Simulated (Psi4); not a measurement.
# TPSSh/cc-pVDZ run of C4H6 (SMILES C1C2CC12)

Aim: the vertical ionisation energy of C4H6 at TPSSh/cc-pVDZ, from 2 runs. The job is set up through a QCSchema input.

The calculation is run with Psi4 1.11.

**Experimental background.**

NIST CCCBDB quotes, for the gas: dipole moment 0.68 D.

The runs below are set against these values where they give the same quantity.

**1. The system as given**

C4H6: 10 atoms, total charge 0, spin state singlet. As SMILES, `C1C2CC12`. Geometry: relaxed at PBE0-D4/def2-TZVP.

Bond lengths: C1–C2 1.489 Å, C2–C3 1.489 Å, C1–C4 1.489 Å, C2–C4 1.478 Å, C3–C4 1.489 Å, C1–H5 1.086 Å, C1–H6 1.091 Å, C2–H7 1.078 Å, C3–H8 1.091 Å, C3–H9 1.086 Å, C4–H10 1.078 Å. Some angles: C1–C2–C3 98.3°, C1–C2–C4 60.3°, C3–C2–C4 60.3°, C2–C1–C4 59.5°, C2–C3–C4 59.5°, C1–C4–C2 60.3°, C1–C4–C3 98.3°, C2–C4–C3 60.3°, C1–C2–H7 130.1°, C3–C2–H7 130.1°.

**2. Energy and forces at TPSSh/cc-pVDZ**

Input file c4h6.json:

```json
{
  "schema_name": "qcschema_input",
  "schema_version": 1,
  "molecule": {
    "schema_name": "qcschema_molecule",
    "schema_version": 2,
    "symbols": ["C", "C", "C", "C", "H", "H", "H", "H", "H", "H"],
    "geometry": [-0.94554336, 1.75033993, -0.95669275, -0.90721972, -1.04609569, -0.64211004, 0.44280063, -1.16091545, 1.82460616, 1.44051933, 0.42093649, -0.27845114, -1.09819544, 2.46921064, -2.87295063, -1.88794978, 2.9055673, 0.46700802, -1.32430117, -2.52338909, -1.98024401, -0.39062529, -0.23417486, 3.46660809, 1.45881188, -2.89273606, 2.24962447, 3.21170293, 0.31123789, -1.27739817],
    "molecular_charge": 0,
    "molecular_multiplicity": 1,
    "fix_symmetry": "c1",
    "fix_com": true,
    "fix_orientation": true
  },
  "driver": "gradient",
  "model": {
    "method": "tpssh",
    "basis": "cc-pVDZ"
  },
  "keywords": {
    "puream": true,
    "e_convergence": 1e-09,
    "d_convergence": 1e-08,
    "scf_type": "pk",
    "dft_radial_points": 99,
    "dft_spherical_points": 590,
    "scf_properties": ["LOWDIN_CHARGES", "QUADRUPOLE", "MAYER_INDICES"]
  }
}
```

Launch:

```sh
psi4 --qcschema c4h6.json -n 1 --memory 2200MB
```

stdout:

```text
[...]
  Running in c1 symmetry.
[...]
  Nuclear repulsion =  116.967317420389790
[...]
  Multiplicity = 1
[...]
  Nalpha       = 15
  Nbeta        = 15
[...]
    Number of basis functions: 86
[...]
   @RKS iter   1:  -155.62032734758213    2.56288e-01   9.21233e-03 ADIIS/DIIS
[...]
   @RKS iter  11:  -155.97992331546385   -1.30740e-12   2.73278e-09 DIIS
[...]
    Orbital Energies [Eh]
    ---------------------
    Doubly Occupied:
       1A    -10.133775     2A    -10.133772     3A    -10.131208
       4A    -10.130987     5A     -0.901084     6A     -0.666278
       7A     -0.556001     8A     -0.553927     9A     -0.497875
      10A     -0.412656    11A     -0.405270    12A     -0.347838
      13A     -0.306029    14A     -0.293608    15A     -0.228678
[...]
  @RKS Final Energy:  -155.97992331546385
   => Energetics <=
    Nuclear Repulsion Energy =            116.9673174203897901
    One-Electron Energy =                -439.5730523606118822
    Two-Electron Energy =                 188.3502319927619908
    DFT Exchange-Correlation Energy =     -21.7244203680037700
    Empirical Dispersion Energy =           0.0000000000000000
    VV10 Nonlocal Energy =                  0.0000000000000000
    Total Energy =                       -155.9799233154638500
[...]
 Multipole Moments:
 ------------------------------------------------------------------------------------
     Multipole            Electronic (a.u.)      Nuclear  (a.u.)        Total (a.u.)
 ------------------------------------------------------------------------------------
 L = 1.  Multiply by 2.5417464519 to convert [e a0] to [Debye]
 Dipole X            :         -0.0288996            0.1527844            0.1238848
 Dipole Y            :          0.0334134           -0.1786925           -0.1452791
 Dipole Z            :          0.0493318           -0.2632388           -0.2139071
 Magnitude           :                                                    0.2867223
 L = 2.  Multiply by 1.3450342976 to convert [e a0^2] to [Debye ang]
 Quadrupole XX       :        -62.1223947           43.0495263          -19.0728683
 Quadrupole XY       :         10.8889837          -11.6664170           -0.7774333
[...]
  -Total Gradient:
     Atom            X                  Y                   Z
    ------   -----------------  -----------------  -----------------
       1        0.002334747339    -0.003868858984     0.000563222122
       2        0.009011801030     0.006075795561     0.001866422473
       3       -0.000124759431     0.001292533676    -0.004371244025
       4       -0.009510870126    -0.005505949927    -0.001012401938
       5        0.000461500952    -0.002228366441     0.005945965337
       6        0.003069529787    -0.003882333127    -0.004144475998
       7        0.001595158446     0.005079549209     0.004520015715
       8        0.002451838887    -0.002585880389    -0.005381549979
       9       -0.003162295930     0.005367936473    -0.001311786530
      10       -0.006127084508     0.000256085996     0.003326584751
[...]
```

It took 42 s on 1 thread of Intel Xeon 6975P-C (Granite Rapids), shared host; peak memory 1.5 GiB.

**3. The doublet cation: the energy at UTPSSh/cc-pVDZ**

Input file c4h6.json:

```json
{
 "schema_name": "qcschema_input",
 "schema_version": 1,
 "molecule": {
  "schema_name": "qcschema_molecule",
  "schema_version": 2,
  "symbols": ["C", "C", "C", "C", "H", "H", "H", "H", "H", "H"],
  "geometry": [-0.94554336, 1.75033993, -0.95669275, -0.90721972, -1.04609569, -0.64211004, 0.44280063, -1.16091545, 1.82460616, 1.44051933, 0.42093649, -0.27845114, -1.09819544, 2.46921064, -2.87295063, -1.88794978, 2.9055673, 0.46700802, -1.32430117, -2.52338909, -1.98024401, -0.39062529, -0.23417486, 3.46660809, 1.45881188, -2.89273606, 2.24962447, 3.21170293, 0.31123789, -1.27739817],
  "molecular_charge": 1,
  "molecular_multiplicity": 2,
  "fix_symmetry": "c1"
 },
 "driver": "energy",
 "model": {
  "method": "tpssh",
  "basis": "cc-pVDZ"
 },
 "keywords": {
  "reference": "uks",
  "puream": true,
  "e_convergence": 1e-09,
  "d_convergence": 1e-08,
  "scf_type": "pk",
  "dft_radial_points": 99,
  "dft_spherical_points": 590,
  "maxiter": 100,
  "scf_properties": ["MAYER_INDICES", "QUADRUPOLE", "WIBERG_LOWDIN_INDICES"]
 }
}
```

Launch:

```sh
psi4 --qcschema c4h6.json -n 1 --memory 2200MB
```

stdout:

```text
[...]
  Running in c1 symmetry.
[...]
  Nuclear repulsion =  116.967317420389804
[...]
  Multiplicity = 2
[...]
  Nalpha       = 15
  Nbeta        = 14
[...]
    Number of basis functions: 86
[...]
   @UKS iter   1:  -155.46890719409294    4.07708e-01   6.54828e-03 DIIS/ADIIS
[...]
   @UKS iter  13:  -155.64471218372844   -2.67164e-12   2.65474e-09 DIIS
[...]
   @S^2 Observed:                7.590616635E-01
[...]
    Orbital Energies [Eh]
    ---------------------
    Alpha Occupied:
       1A    -10.439317     2A    -10.439072     3A    -10.388808
       4A    -10.388791     5A     -1.196827     6A     -0.927989
       7A     -0.832692     8A     -0.825906     9A     -0.755941
      10A     -0.680461    11A     -0.665223    12A     -0.594497
      13A     -0.577611    14A     -0.561150    15A     -0.529545
    Alpha Virtual:
      16A     -0.187167    17A     -0.137313    18A     -0.107722
      19A     -0.095218    20A     -0.092477    21A     -0.073299
      22A     -0.053150    23A     -0.036111    24A     -0.002782
      25A      0.008465    26A      0.019110    27A      0.149028
[...]
  @UKS Final Energy:  -155.64471218372844
   => Energetics <=
    Nuclear Repulsion Energy =            116.9673174203898043
    One-Electron Energy =                -431.5477591613104664
    Two-Electron Energy =                 180.3750453837178043
    DFT Exchange-Correlation Energy =     -21.4393158265255934
    Empirical Dispersion Energy =           0.0000000000000000
    VV10 Nonlocal Energy =                  0.0000000000000000
    Total Energy =                       -155.6447121837284442
[...]
 Multipole Moments:
 ------------------------------------------------------------------------------------
     Multipole            Electronic (a.u.)      Nuclear  (a.u.)        Total (a.u.)
 ------------------------------------------------------------------------------------
 L = 1.  Multiply by 2.5417464519 to convert [e a0] to [Debye]
 Dipole X            :          0.1070832           -0.0336571            0.0734260
 Dipole Y            :         -0.1254044            0.0393520           -0.0860524
 Dipole Z            :         -0.1847091            0.0579894           -0.1267198
 Magnitude           :                                                    0.1698655
 L = 2.  Multiply by 1.3450342976 to convert [e a0^2] to [Debye ang]
 Quadrupole XX       :        -57.2285875           43.0487860          -14.1798015
 Quadrupole XY       :         10.4968943          -11.6655511           -1.1686568
[...]
```

The result, in JSON:

```text
{
 "driver": "energy",
 "model": {
  "method": "tpssh",
  "basis": "cc-pVDZ"
 },
 "success": true,
 "return_result": -155.64471218372844,
 "properties": {
  "calcinfo_nbasis": 86,
  "calcinfo_nmo": 86,
  "calcinfo_nalpha": 15,
  "calcinfo_nbeta": 14,
  "calcinfo_natom": 10,
  "nuclear_repulsion_energy": 116.9673174203898,
  "return_energy": -155.64471218372844,
  "scf_one_electron_energy": -431.54775916131047,
  "scf_two_electron_energy": 180.3750453837178,
  "scf_xc_energy": -21.439315826525593,
  "scf_dipole_moment": [0.07342603708060937, -0.08605243257448875, -0.1267197620474756],
  "scf_total_energy": -155.64471218372844,
  "scf_iterations": 13
 }
}
```

Wall time 62 s (1 thread of Intel Xeon 6975P-C (Granite Rapids), shared host); peak memory 1.5 GiB.

**4. Summary of results**

At TPSSh/cc-pVDZ:

| quantity | value |
| --- | --- |
| singlet C4H6: total energy | -155.97992 Eh |
| singlet C4H6: dipole moment | 0.73 D |
| singlet C4H6: HOMO energy | -6.22 eV |
| singlet C4H6: LUMO energy | 1.95 eV |
| singlet C4H6: HOMO–LUMO gap | 8.17 eV |
| singlet C4H6: largest force on an atom | 0.568 eV/Å |
| doublet cation: total energy | -155.64471 Eh |
| doublet cation: HOMO energy (highest over α and β) | -14.41 eV |
| doublet cation: LUMO energy (lowest over α and β) | -11.99 eV |
| doublet cation: ⟨S²⟩ | 0.759 |
| vertical ionisation energy (to the doublet cation) | 9.122 eV |

What this shows: Removing an electron at fixed nuclei costs 9.12 eV (880 kJ/mol). The largest force (singlet C4H6) is 0.57 eV/Å: the shape isn't a stationary point for this species at this level. −ε(HOMO) before ionisation, 6.22 eV, is 2.90 eV below this ionisation energy. At TPSSh/cc-pVDZ: The measured dipole moment is 0.68 D (NIST CCCBDB); the computed value is 0.05 D (7 %) too high.
